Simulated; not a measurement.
With DFT-PBE with PAW potentials, Nb₃Sn in the A15 (Cr3Si type) structure (Pm-3n) relaxes to a = 5.319 Å. Against the elements it lies at -0.17 eV/atom, with no fitted shifts.

Electronic character: metallic (no gap). Gap from PBE with spin–orbit coupling: none (metallic).

The bulk modulus is 162 GPa.

Measured, for comparison: a (Å) 5.289 [temperature not stated; as given in arXiv:2406.00817] against 5.319; B₀ (GPa) 165 [0 K or low temperature; 4 K; as given in Z. W. Lu, Barry M. Klein, Physical Review Letters (1997), arXiv:cond-mat/9704251] against 162; ΔH_f (eV/atom) -0.16 [room temperature; 298 K; as given in Amanda Wang, Ryan Kingsbury, Matthew McDermott et al., Scientific Reports (2021), doi:10.1038/s41598-021-94550-5] against -0.17. The calculation is for a static lattice.

The cell was relaxed with PBE under the symmetry of its start. The run is not spin-polarised. The references are the lowest solids computed at this level, not always the standard phases. Scalar-relativistic: spin–orbit coupling is off unless named, which matters more the heavier the elements.

Potentials: the later of the program's two PAW sets.
